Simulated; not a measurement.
# CHP (singlet): PBE0, B3LYP, wB97M-V over a scan of the scale of all distances, 6-31G, part 2 of 3

Gaussian basis; 6-31G, all electrons in the functionals. Earlier steps stand in the parts before.

## 11. B3LYP, 1.000

File in.yaml:

```yaml
crystal:
  periodic: [false, false, false]
  atoms:
    - {symbol: C, position_ang: [0.000000, 0.000000, 1.537200]}
    - {symbol: P, position_ang: [0.000000, 0.000000, -0.058500]}
    - {symbol: H, position_ang: [0.000000, 0.000000, -1.478700]}
basis:
  gaussian: {orbitals: 6-31G}
magnetization: {spin_polarized: true, initial_magnetization: 0}
hamiltonian: {xc: {name: B3LYP}}
```

Launch:

```
> dft run in.yaml --threads 1 --pin off --events-out ev --progress --plain --max-ram 2393MiB
```

Log (excerpt; [...] marks lines left out):

```text
Functional definition: B3LYP
  name "B3LYP"
  cite "Stephens, Devlin, Chabalowski & Frisch, J. Phys. Chem. 98, 11623 (1994) doi:10.1021/j100096a001"
  cite "Becke, Phys. Rev. A 38, 3098 (1988) doi:10.1103/PhysRevA.38.3098"
  cite "Lee, Yang & Parr, Phys. Rev. B 37, 785 (1988) doi:10.1103/PhysRevB.37.785"
  cite "Vosko, Wilk & Nusair, Can. J. Phys. 58, 1200 (1980) doi:10.1139/p80-159"
[...]
299 factors; integrals over basis functions are off by at most 1.9e-4 eV
[...]
mean field -10335.70844276 eV, -379.8302794767 hartree, gradient 7.7e-5 eV, S^2 0.000000; 0 other end points of the search recorded, 0 dependent functions left out
reference -10335.70861184 eV, -379.8302856903 hartree; 11, 11 occupied and 13, 13 virtual orbitals, 299 factors
Total energy: -10335.70861184 eV, -379.8302856903 hartree
```

It took 0.57 s on 1 thread of Arm Neoverse V2, shared host.

From the report: ⟨S²⟩ of the determinant 0.000 (pure singlet: 0.00).

## 12. B3LYP, 1.116

File in.yaml:

```yaml
crystal:
  periodic: [false, false, false]
  atoms:
    - {symbol: C, position_ang: [0.000000, 0.000000, 1.715515]}
    - {symbol: P, position_ang: [0.000000, 0.000000, -0.065286]}
    - {symbol: H, position_ang: [0.000000, 0.000000, -1.650229]}
basis:
  gaussian: {orbitals: 6-31G}
magnetization: {spin_polarized: true, initial_magnetization: 0}
hamiltonian: {xc: {name: B3LYP}}
```

The command is unchanged.

Log (excerpt; [...] marks lines left out):

```text
Functional definition: B3LYP
  name "B3LYP"
  cite "Stephens, Devlin, Chabalowski & Frisch, J. Phys. Chem. 98, 11623 (1994) doi:10.1021/j100096a001"
  cite "Becke, Phys. Rev. A 38, 3098 (1988) doi:10.1103/PhysRevA.38.3098"
  cite "Lee, Yang & Parr, Phys. Rev. B 37, 785 (1988) doi:10.1103/PhysRevB.37.785"
  cite "Vosko, Wilk & Nusair, Can. J. Phys. 58, 1200 (1980) doi:10.1139/p80-159"
[...]
299 factors; integrals over basis functions are off by at most 2.3e-4 eV
[...]
mean field -10335.32004633 eV, -379.8160061711 hartree, gradient 1.9e-5 eV, S^2 0.000000; 2 other end points of the search recorded, 0 dependent functions left out
reference -10335.32022093 eV, -379.8160125876 hartree; 11, 11 occupied and 13, 13 virtual orbitals, 299 factors
Total energy: -10335.32022093 eV, -379.8160125876 hartree
```

It took 0.78 s on 1 thread of Arm Neoverse V2, shared host.

From the report: ⟨S²⟩ of the determinant 0.000 (pure singlet: 0.00).

From 1.000: +0.388 eV.

## 13. B3LYP, 1.319

File in.yaml:

```yaml
crystal:
  periodic: [false, false, false]
  atoms:
    - {symbol: C, position_ang: [0.000000, 0.000000, 2.027567]}
    - {symbol: P, position_ang: [0.000000, 0.000000, -0.077161]}
    - {symbol: H, position_ang: [0.000000, 0.000000, -1.950405]}
basis:
  gaussian: {orbitals: 6-31G}
magnetization: {spin_polarized: true, initial_magnetization: 0}
hamiltonian: {xc: {name: B3LYP}}
```

Launched as before.

Log (excerpt; [...] marks lines left out):

```text
Functional definition: B3LYP
  name "B3LYP"
  cite "Stephens, Devlin, Chabalowski & Frisch, J. Phys. Chem. 98, 11623 (1994) doi:10.1021/j100096a001"
  cite "Becke, Phys. Rev. A 38, 3098 (1988) doi:10.1103/PhysRevA.38.3098"
  cite "Lee, Yang & Parr, Phys. Rev. B 37, 785 (1988) doi:10.1103/PhysRevB.37.785"
  cite "Vosko, Wilk & Nusair, Can. J. Phys. 58, 1200 (1980) doi:10.1139/p80-159"
[...]
299 factors; integrals over basis functions are off by at most 2.7e-4 eV
[...]
mean field -10333.15094199 eV, -379.7362930567 hartree, gradient 1.9e-5 eV, S^2 0.965666; 9 other end points of the search recorded, 0 dependent functions left out
reference -10333.15113400 eV, -379.7363001130 hartree; 11, 11 occupied and 13, 13 virtual orbitals, 299 factors
Total energy: -10333.15113400 eV, -379.7363001130 hartree
```

Wall time 2.9 s (1 thread of Arm Neoverse V2, shared host).

From the report: ⟨S²⟩ of the determinant 0.966 (pure singlet: 0.00). The determinant is far from a pure spin state, so its energy mixes those of several spin states (harmless only where they are near-degenerate, as at dissociation).

From 1.000: +2.557 eV.

## 14. B3LYP, 1.526

File in.yaml:

```yaml
crystal:
  periodic: [false, false, false]
  atoms:
    - {symbol: C, position_ang: [0.000000, 0.000000, -2.345767]}
    - {symbol: P, position_ang: [0.000000, 0.000000, 0.089271]}
    - {symbol: H, position_ang: [0.000000, 0.000000, 2.256496]}
basis:
  gaussian: {orbitals: 6-31G}
magnetization: {spin_polarized: true, initial_magnetization: 0}
hamiltonian: {xc: {name: B3LYP}}
```

The command is unchanged.

Log (excerpt; [...] marks lines left out):

```text
Functional definition: B3LYP
  name "B3LYP"
  cite "Stephens, Devlin, Chabalowski & Frisch, J. Phys. Chem. 98, 11623 (1994) doi:10.1021/j100096a001"
  cite "Becke, Phys. Rev. A 38, 3098 (1988) doi:10.1103/PhysRevA.38.3098"
  cite "Lee, Yang & Parr, Phys. Rev. B 37, 785 (1988) doi:10.1103/PhysRevB.37.785"
  cite "Vosko, Wilk & Nusair, Can. J. Phys. 58, 1200 (1980) doi:10.1139/p80-159"
[...]
299 factors; integrals over basis functions are off by at most 1.9e-4 eV
[...]
mean field -10331.41362575 eV, -379.6724478628 hartree, gradient 3.5e-6 eV, S^2 1.645062; 8 other end points of the search recorded, 0 dependent functions left out
reference -10331.41381717 eV, -379.6724548972 hartree; 11, 11 occupied and 13, 13 virtual orbitals, 299 factors
Total energy: -10331.41381717 eV, -379.6724548972 hartree
```

Run time: 3.9 s. Hardware: 1 thread of Arm Neoverse V2, shared host.

From the report: ⟨S²⟩ of the determinant 1.645 (pure singlet: 0.00). The determinant is far from a pure spin state, so its energy mixes those of several spin states (harmless only where they are near-degenerate, as at dissociation).

From 1.000: +4.295 eV.

## 15. B3LYP, 1.715

File in.yaml:

```yaml
crystal:
  periodic: [false, false, false]
  atoms:
    - {symbol: C, position_ang: [0.000000, 0.000000, 2.636298]}
    - {symbol: P, position_ang: [0.000000, 0.000000, -0.100328]}
    - {symbol: H, position_ang: [0.000000, 0.000000, -2.535970]}
basis:
  gaussian: {orbitals: 6-31G}
magnetization: {spin_polarized: true, initial_magnetization: 0}
hamiltonian: {xc: {name: B3LYP}}
```

Same command.

Log (excerpt; [...] marks lines left out):

```text
Functional definition: B3LYP
  name "B3LYP"
  cite "Stephens, Devlin, Chabalowski & Frisch, J. Phys. Chem. 98, 11623 (1994) doi:10.1021/j100096a001"
  cite "Becke, Phys. Rev. A 38, 3098 (1988) doi:10.1103/PhysRevA.38.3098"
  cite "Lee, Yang & Parr, Phys. Rev. B 37, 785 (1988) doi:10.1103/PhysRevB.37.785"
  cite "Vosko, Wilk & Nusair, Can. J. Phys. 58, 1200 (1980) doi:10.1139/p80-159"
[...]
299 factors; integrals over basis functions are off by at most 1.5e-4 eV
[...]
mean field -10330.57471560 eV, -379.6416184833 hartree, gradient 2.0e-6 eV, S^2 2.217471; 18 other end points of the search recorded, 0 dependent functions left out
reference -10330.57492045 eV, -379.6416260113 hartree; 11, 11 occupied and 13, 13 virtual orbitals, 299 factors
Total energy: -10330.57492045 eV, -379.6416260113 hartree
```

It took 7.5 s on 1 thread of Arm Neoverse V2, shared host.

From the report: ⟨S²⟩ of the determinant 2.217 (pure singlet: 0.00). The determinant is far from a pure spin state, so its energy mixes those of several spin states (harmless only where they are near-degenerate, as at dissociation).

From 1.000: +5.134 eV.

## 16. B3LYP, 2.012

File in.yaml:

```yaml
crystal:
  periodic: [false, false, false]
  atoms:
    - {symbol: C, position_ang: [0.000000, 0.000000, 3.092846]}
    - {symbol: P, position_ang: [0.000000, 0.000000, -0.117702]}
    - {symbol: H, position_ang: [0.000000, 0.000000, -2.975144]}
basis:
  gaussian: {orbitals: 6-31G}
magnetization: {spin_polarized: true, initial_magnetization: 0}
hamiltonian: {xc: {name: B3LYP}}
```

Same command.

Log (excerpt; [...] marks lines left out):

```text
Functional definition: B3LYP
  name "B3LYP"
  cite "Stephens, Devlin, Chabalowski & Frisch, J. Phys. Chem. 98, 11623 (1994) doi:10.1021/j100096a001"
  cite "Becke, Phys. Rev. A 38, 3098 (1988) doi:10.1103/PhysRevA.38.3098"
  cite "Lee, Yang & Parr, Phys. Rev. B 37, 785 (1988) doi:10.1103/PhysRevB.37.785"
  cite "Vosko, Wilk & Nusair, Can. J. Phys. 58, 1200 (1980) doi:10.1139/p80-159"
[...]
299 factors; integrals over basis functions are off by at most 2.0e-4 eV
[...]
mean field -10329.90678565 eV, -379.6170725104 hartree, gradient 2.1e-6 eV, S^2 2.626222; 14 other end points of the search recorded, 0 dependent functions left out
reference -10329.90700290 eV, -379.6170804943 hartree; 11, 11 occupied and 13, 13 virtual orbitals, 299 factors
Total energy: -10329.90700290 eV, -379.6170804943 hartree
```

Wall time 6 s (1 thread of Arm Neoverse V2, shared host).

From the report: ⟨S²⟩ of the determinant 2.626 (pure singlet: 0.00). The determinant is far from a pure spin state, so its energy mixes those of several spin states (harmless only where they are near-degenerate, as at dissociation).

From 1.000: +5.802 eV.

## 17. B3LYP, 2.389

File in.yaml:

```yaml
crystal:
  periodic: [false, false, false]
  atoms:
    - {symbol: C, position_ang: [0.000000, 0.000000, 3.672371]}
    - {symbol: P, position_ang: [0.000000, 0.000000, -0.139756]}
    - {symbol: H, position_ang: [0.000000, 0.000000, -3.532614]}
basis:
  gaussian: {orbitals: 6-31G}
magnetization: {spin_polarized: true, initial_magnetization: 0}
hamiltonian: {xc: {name: B3LYP}}
```

Launched as before.

Log (excerpt; [...] marks lines left out):

```text
Functional definition: B3LYP
  name "B3LYP"
  cite "Stephens, Devlin, Chabalowski & Frisch, J. Phys. Chem. 98, 11623 (1994) doi:10.1021/j100096a001"
  cite "Becke, Phys. Rev. A 38, 3098 (1988) doi:10.1103/PhysRevA.38.3098"
  cite "Lee, Yang & Parr, Phys. Rev. B 37, 785 (1988) doi:10.1103/PhysRevB.37.785"
  cite "Vosko, Wilk & Nusair, Can. J. Phys. 58, 1200 (1980) doi:10.1139/p80-159"
[...]
300 factors; integrals over basis functions are off by at most 2.0e-4 eV
[...]
mean field -10329.56943312 eV, -379.6046750334 hartree, gradient 4.9e-6 eV, S^2 2.903838; 15 other end points of the search recorded, 0 dependent functions left out
reference -10329.56968630 eV, -379.6046843378 hartree; 11, 11 occupied and 13, 13 virtual orbitals, 300 factors
Total energy: -10329.56968630 eV, -379.6046843378 hartree
```

It took 7 s on 1 thread of Arm Neoverse V2, shared host.

From the report: ⟨S²⟩ of the determinant 2.904 (pure singlet: 0.00). The determinant is far from a pure spin state, so its energy mixes those of several spin states (harmless only where they are near-degenerate, as at dissociation).

From 1.000: +6.139 eV.

## 18. wB97M-V, 0.893

File in.yaml:

```yaml
crystal:
  periodic: [false, false, false]
  atoms:
    - {symbol: C, position_ang: [0.000000, 0.000000, 1.372720]}
    - {symbol: P, position_ang: [0.000000, 0.000000, -0.052240]}
    - {symbol: H, position_ang: [0.000000, 0.000000, -1.320479]}
basis:
  gaussian: {orbitals: 6-31G}
hamiltonian: {xc: {name: wB97M-V}}
output: {forces: true, orbitals: {seedname: orbitals}}
```

The command is unchanged.

Log (excerpt; [...] marks lines left out):

```text
Functional definition: wB97M-V
  name "wB97M-V"
  cite "Mardirossian & Head-Gordon, J. Chem. Phys. 144, 214110 (2016) doi:10.1063/1.4952647"
  cite "Becke, J. Chem. Phys. 107, 8554 (1997) doi:10.1063/1.475007"
  cite "Vydrov & Van Voorhis, J. Chem. Phys. 133, 244103 (2010) doi:10.1063/1.3521275"
  # Of w^i u^j: cxij and so on, Table III.
[...]
  gx(w, u) = 1 - cx + cx01*u + cx10*w
[...]
reference -10332.43816590 eV, -379.7100990185 hartree; 11, 11 occupied and 13, 13 virtual orbitals, 299 factors
Total energy: -10332.43816590 eV, -379.7100990185 hartree
Atom 0 at     0.000000     0.000000     1.372720 Å, force    -0.000000    -0.000000    15.319068 eV/Å
Atom 1 at     0.000000     0.000000    -0.052240 Å, force     0.000000    -0.000000   -10.839323 eV/Å
Atom 2 at     0.000000     0.000000    -1.320479 Å, force    -0.000000     0.000000    -4.479745 eV/Å
Dipole moment:    -0.000000    -0.000000    -0.840955 e Å
```

Run time: 1.6 s. Hardware: 1 thread of Arm Neoverse V2, shared host.

## 19. wB97M-V, 1.000

File in.yaml:

```yaml
crystal:
  periodic: [false, false, false]
  atoms:
    - {symbol: C, position_ang: [0.000000, 0.000000, 1.537200]}
    - {symbol: P, position_ang: [0.000000, 0.000000, -0.058500]}
    - {symbol: H, position_ang: [0.000000, 0.000000, -1.478700]}
basis:
  gaussian: {orbitals: 6-31G}
magnetization: {spin_polarized: true, initial_magnetization: 0}
hamiltonian: {xc: {name: wB97M-V}}
output: {forces: true, orbitals: {seedname: orbitals}}
```

The command is unchanged.

Log (excerpt; [...] marks lines left out):

```text
Functional definition: wB97M-V
  name "wB97M-V"
  cite "Mardirossian & Head-Gordon, J. Chem. Phys. 144, 214110 (2016) doi:10.1063/1.4952647"
  cite "Becke, J. Chem. Phys. 107, 8554 (1997) doi:10.1063/1.475007"
  cite "Vydrov & Van Voorhis, J. Chem. Phys. 133, 244103 (2010) doi:10.1063/1.3521275"
  # Of w^i u^j: cxij and so on, Table III.
[...]
  gx(w, u) = 1 - cx + cx01*u + cx10*w
[...]
reference -10334.03912160 eV, -379.7689330554 hartree; 11, 11 occupied and 13, 13 virtual orbitals, 299 factors
Total energy: -10334.03912160 eV, -379.7689330554 hartree
Atom 0 at     0.000000     0.000000     1.537200 Å, force    -0.000000    -0.000000     1.838215 eV/Å
Atom 1 at     0.000000     0.000000    -0.058500 Å, force    -0.000000     0.000000    -1.964863 eV/Å
Atom 2 at     0.000000     0.000000    -1.478700 Å, force    -0.000000    -0.000000     0.126648 eV/Å
Dipole moment:    -0.000000     0.000000    -0.691920 e Å
```

It took 2.9 s on 1 thread of Arm Neoverse V2, shared host.

From the report: ⟨S²⟩ of the determinant 0.000 (pure singlet: 0.00).

## 20. wB97M-V, 1.116

File in.yaml:

```yaml
crystal:
  periodic: [false, false, false]
  atoms:
    - {symbol: C, position_ang: [0.000000, 0.000000, 1.715515]}
    - {symbol: P, position_ang: [0.000000, 0.000000, -0.065286]}
    - {symbol: H, position_ang: [0.000000, 0.000000, -1.650229]}
basis:
  gaussian: {orbitals: 6-31G}
magnetization: {spin_polarized: true, initial_magnetization: 0}
hamiltonian: {xc: {name: wB97M-V}}
output: {forces: true, orbitals: {seedname: orbitals}}
```

Same command.

Log:

```text
Functional definition: wB97M-V
  name "wB97M-V"
  cite "Mardirossian & Head-Gordon, J. Chem. Phys. 144, 214110 (2016) doi:10.1063/1.4952647"
  cite "Becke, J. Chem. Phys. 107, 8554 (1997) doi:10.1063/1.475007"
  cite "Vydrov & Van Voorhis, J. Chem. Phys. 133, 244103 (2010) doi:10.1063/1.3521275"
  # Of w^i u^j: cxij and so on, Table III.
  parameter omega = 0.3/bohr
  parameter cx = 0.15
  parameter cx01 = 1.007
  parameter cx10 = 0.259
  parameter css00 = 0.443
  parameter css04 = -1.437
  parameter css10 = -4.535
  parameter css20 = -3.390
  parameter css43 = 4.278
  parameter cos00 = 1.000
  parameter cos10 = 1.358
  parameter cos20 = 2.924
  parameter cos21 = -8.812
  parameter cos60 = -1.390
  parameter cos61 = 9.142
  parameter b = 6.0
  parameter c = 0.01
  gx(w, u) = 1 - cx + cx01*u + cx10*w
  gss(w, u) = css00 + css04*u^4 + css10*w + css20*w^2 + css43*w^4*u^3
  gos(w, u) = cos00 + cos10*w + (cos20 + cos21*u)*w^2 + (cos60 + cos61*u)*w^6
  exchange = spin_sum(e_x_unif_sr(omega)*gx(b97_w, b97_u_x)) + cx*exact_x_sr(omega) + exact_x_lr(omega)
  correlation = spin_sum(e_c_pw_mod_same_spin*gss(b97_w, b97_u_same))
      + integral(e_c_pw_mod_opposite_spin*gos(b97_w_opposite, b97_u_opposite)) + vv10(b, c)
299 factors; integrals over basis functions are off by at most 2.3e-4 eV
106 factors; integrals over basis functions are off by at most 3.8e-6 eV
mean field evaluation 1: about -10333.1426 eV, gradient 6.7e0 eV
mean field evaluation 2: about -10332.6055 eV, gradient 1.2e1 eV
mean field evaluation 4: about -10333.4685 eV, gradient 2.2e-1 eV
mean field evaluation 8: about -10333.4878 eV, gradient 3.9e-3 eV
mean field evaluation 16: about -10333.4878 eV, gradient 5.5e-5 eV
mean field -10333.48778377 eV, -379.7486717641 hartree, gradient 1.9e-5 eV, S^2 0.000000; 1 other end points of the search recorded, 0 dependent functions left out
the calculation of the forces begins
reference -10333.48780968 eV, -379.7486727162 hartree; 11, 11 occupied and 13, 13 virtual orbitals, 299 factors
Total energy: -10333.48780968 eV, -379.7486727162 hartree
Atom 0 at     0.000000     0.000000     1.715515 Å, force    -0.000000    -0.000000    -4.329385 eV/Å
Atom 1 at     0.000000     0.000000    -0.065286 Å, force     0.000000    -0.000000     1.990987 eV/Å
Atom 2 at     0.000000     0.000000    -1.650229 Å, force    -0.000000     0.000000     2.338397 eV/Å
Dipole moment:     0.000000     0.000000    -0.532198 e Å
```

Run time: 3.8 s. Hardware: 1 thread of Arm Neoverse V2, shared host.

From the report: ⟨S²⟩ of the determinant 0.000 (pure singlet: 0.00).

From 1.000: +0.551 eV.

## 21. wB97M-V, 1.319

File in.yaml:

```yaml
crystal:
  periodic: [false, false, false]
  atoms:
    - {symbol: C, position_ang: [0.000000, 0.000000, 2.027567]}
    - {symbol: P, position_ang: [0.000000, 0.000000, -0.077161]}
    - {symbol: H, position_ang: [0.000000, 0.000000, -1.950405]}
basis:
  gaussian: {orbitals: 6-31G}
magnetization: {spin_polarized: true, initial_magnetization: 0}
hamiltonian: {xc: {name: wB97M-V}}
output: {orbitals: {seedname: orbitals}}
```

Same command.

Log:

```text
Functional definition: wB97M-V
  name "wB97M-V"
  cite "Mardirossian & Head-Gordon, J. Chem. Phys. 144, 214110 (2016) doi:10.1063/1.4952647"
  cite "Becke, J. Chem. Phys. 107, 8554 (1997) doi:10.1063/1.475007"
  cite "Vydrov & Van Voorhis, J. Chem. Phys. 133, 244103 (2010) doi:10.1063/1.3521275"
  # Of w^i u^j: cxij and so on, Table III.
  parameter omega = 0.3/bohr
  parameter cx = 0.15
  parameter cx01 = 1.007
  parameter cx10 = 0.259
  parameter css00 = 0.443
  parameter css04 = -1.437
  parameter css10 = -4.535
  parameter css20 = -3.390
  parameter css43 = 4.278
  parameter cos00 = 1.000
  parameter cos10 = 1.358
  parameter cos20 = 2.924
  parameter cos21 = -8.812
  parameter cos60 = -1.390
  parameter cos61 = 9.142
  parameter b = 6.0
  parameter c = 0.01
  gx(w, u) = 1 - cx + cx01*u + cx10*w
  gss(w, u) = css00 + css04*u^4 + css10*w + css20*w^2 + css43*w^4*u^3
  gos(w, u) = cos00 + cos10*w + (cos20 + cos21*u)*w^2 + (cos60 + cos61*u)*w^6
  exchange = spin_sum(e_x_unif_sr(omega)*gx(b97_w, b97_u_x)) + cx*exact_x_sr(omega) + exact_x_lr(omega)
  correlation = spin_sum(e_c_pw_mod_same_spin*gss(b97_w, b97_u_same))
      + integral(e_c_pw_mod_opposite_spin*gos(b97_w_opposite, b97_u_opposite)) + vv10(b, c)
299 factors; integrals over basis functions are off by at most 2.7e-4 eV
106 factors; integrals over basis functions are off by at most 4.0e-6 eV
mean field evaluation 1: about -10329.6882 eV, gradient 1.1e1 eV
mean field evaluation 2: about -10322.1972 eV, gradient 4.0e1 eV
mean field evaluation 4: about -10330.6643 eV, gradient 9.3e-1 eV
mean field evaluation 8: about -10330.6816 eV, gradient 1.4e-2 eV
mean field evaluation 16: about -10330.6816 eV, gradient 3.4e-5 eV
mean field evaluation 32: about -10331.1194 eV, gradient 2.1e-1 eV
mean field evaluation 64: about -10328.9619 eV, gradient 4.7e0 eV
mean field evaluation 96: about -10326.8453 eV, gradient 1.0e1 eV
mean field -10331.12334803 eV, -379.6617803531 hartree, gradient 2.0e-5 eV, S^2 1.124501; 8 other end points of the search recorded, 0 dependent functions left out
reference -10331.12337383 eV, -379.6617813013 hartree; 11, 11 occupied and 13, 13 virtual orbitals, 299 factors
Total energy: -10331.12337383 eV, -379.6617813013 hartree
```

It took 11 s on 1 thread of Arm Neoverse V2, shared host.

From the report: ⟨S²⟩ of the determinant 1.125 (pure singlet: 0.00). The determinant is far from a pure spin state, so its energy mixes those of several spin states (harmless only where they are near-degenerate, as at dissociation).

From 1.000: +2.916 eV.

(Continued in part 3 of 3.)
